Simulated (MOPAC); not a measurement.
Job for MOPAC: PM3 on NO, 2S+1 = 2, a spin state set in the input, which need not be the lowest, a point of a bond scan (R = 1.248 Å).

```
PM3 1SCF PRECISE CHARGE=0 UHF MS=0.5 THREADS=1
NO

N      0.00000000 1     0.00000000 1     0.00000000 1
O      0.00000000 1     0.00000000 1     1.24802700 1
```

Program output:

```
*******************************************************************************
 **                                                                           **
 **                              MOPAC v23.2.5                                **
 **                                                                           **
 *******************************************************************************
 ** MOPAC's Digital Object Identifier: https://doi.org/10.5281/zenodo.6511958 **
 **                                                                           **
 ** Please cite the open-source release paper for use of this MOPAC version:  **
 ** J. E. Moussa and J. J. P. Stewart (2026)                                  **
 ** MOPAC: An open-source semiempirical molecular orbital program             **
 ** J. Open Source Softw., 11(119), 8025, https://doi.org/10.21105/joss.08025 **
 *******************************************************************************

                              PM3 CALCULATION RESULTS

 *******************************************************************************
 *  PM3        - The PM3 Hamiltonian to be used
 *  UHF        - UNRESTRICTED HARTREE-FOCK CALCULATION
 *
 *
 *
 *                 CHARGE ON SYSTEM = 0
 *
 *
 *
 *  MS=        - IN MECI, MAGNETIC COMPONENT OF SPIN =  0.5
 *  PRECISE    - TIGHTER CRITERIA TO BE USED
 *  1SCF       - DO 1 SCF AND THEN STOP
 *  THREADS=1  - MULTI-THREADING NOT USED
 *  T=         - A TIME OF 172800.0 SECONDS REQUESTED
 *  DUMP=N     - RESTART FILE WRITTEN EVERY 7200.0 SECONDS REQUESTED
 *******************************************************************************
PM3 1SCF PRECISE CHARGE=0 UHF MS=0.5 THREADS=1
 NO

   ATOM   CHEMICAL          X               Y               Z
  NUMBER   SYMBOL      (ANGSTROMS)     (ANGSTROMS)     (ANGSTROMS)

     1       N          0.00000000  *   0.00000000  *   0.00000000  *
     2       O          0.00000000  *   0.00000000  *   1.24802700  *



          CARTESIAN COORDINATES

    NO.       ATOM           X           Y           Z

     1         N          0.0000      0.0000      0.0000
     2         O          0.0000      0.0000      1.2480

  N: (PM3): J. J. P. STEWART, J. COMP. CHEM. 10, 209 (1989).
  O: (PM3): J. J. P. STEWART, J. COMP. CHEM. 10, 209 (1989).

           Empirical Formula: N O  =     2 atoms



      MOLECULAR POINT GROUP   :   C*v


          UHF CALCULATION, NO. OF ALPHA ELECTRONS =    6
                           NO. OF BETA  ELECTRONS =    5

 -------------------------------------------------------------------------------
 PM3 1SCF PRECISE CHARGE=0 UHF MS=0.5 THREADS=1
 NO



     1SCF WAS SPECIFIED, SO BFGS WAS NOT USED
     SCF FIELD WAS ACHIEVED


                              PM3 CALCULATION
                                                       MOPAC v23.2.5 Linux




          FINAL HEAT OF FORMATION =         34.09660 KCAL/MOL =     142.66018 KJ/MOL


          COSMO AREA              =         53.54 SQUARE ANGSTROMS
          COSMO VOLUME            =         35.50 CUBIC ANGSTROMS

          IONIZATION POTENTIAL    =         10.858913 EV
          ALPHA SOMO LUMO (EV)    =        -10.859 -1.301
          BETA  SOMO LUMO (EV)    =        -13.960 -0.978
          NO. OF ALPHA ELECTRONS  =          6
          NO. OF BETA  ELECTRONS  =          5
          MOLECULAR WEIGHT        =         30.0061         POINT GROUP:  C*v

          MOLECULAR DIMENSIONS (Angstroms)

            Atom       Atom       Distance
            O     2    N     1     1.24803
            O     2    N     1     0.00000
            N     1    O     2     0.00000


          SCF CALCULATIONS        =          1





   ATOM   CHEMICAL          X               Y               Z
  NUMBER   SYMBOL      (ANGSTROMS)     (ANGSTROMS)     (ANGSTROMS)

     1       N          0.00000000  *   0.00000000  *   0.00000000  *
     2       O          0.00000000  *   0.00000000  *   1.24802700  *

                             CARTESIAN COORDINATES

   1    N        0.000000000     0.000000000     0.000000000
   2    O        0.000000000     0.000000000     1.248027000


           Empirical Formula: N O  =     2 atoms



      MOLECULAR POINT GROUP   :   C*v


          ALPHA EIGENVALUES
 -35.72038 -22.15304 -16.60153 -15.38409 -14.53444 -10.85891  -1.30098   4.59378


           BETA EIGENVALUES
 -35.57240 -21.75937 -15.25299 -14.78137 -13.96012  -0.97784  -0.38331   4.98573


              NET ATOMIC CHARGES AND DIPOLE CONTRIBUTIONS

  ATOM NO.   TYPE          CHARGE      No. of ELECS.   s-Pop       p-Pop
    1          N           0.121711        4.8783     1.82676     3.05153
    2          O          -0.121711        6.1217     1.92547     4.19624
 DIPOLE           X         Y         Z       TOTAL
 POINT-CHG.     0.000     0.000    -0.730     0.730
 HYBRID         0.000     0.000     0.777     0.777
 SUM            0.000     0.000     0.047     0.047


          ATOMIC ORBITAL ELECTRON POPULATIONS

     Atom    s        px        py        pz
    1  N   1.82676   1.28545   0.64731   1.11876
    2  O   1.92547   1.71455   1.35269   1.12901


                    (SZ)    =    0.500000
                    (S**2)  =    0.751605


          ATOMIC ORBITAL SPIN POPULATIONS

    Atom   Total    s     px     py     pz
         Atomic
    1  N  0.7551  0.008  0.715  0.035 -0.002
    2  O  0.2449  0.001  0.285 -0.035 -0.007

 **********************
 *                    *
 * JOB ENDED NORMALLY *
 *                    *
 **********************




 == MOPAC DONE ==
```

The run finished.

Cost: around 0.020 core-seconds (rough).
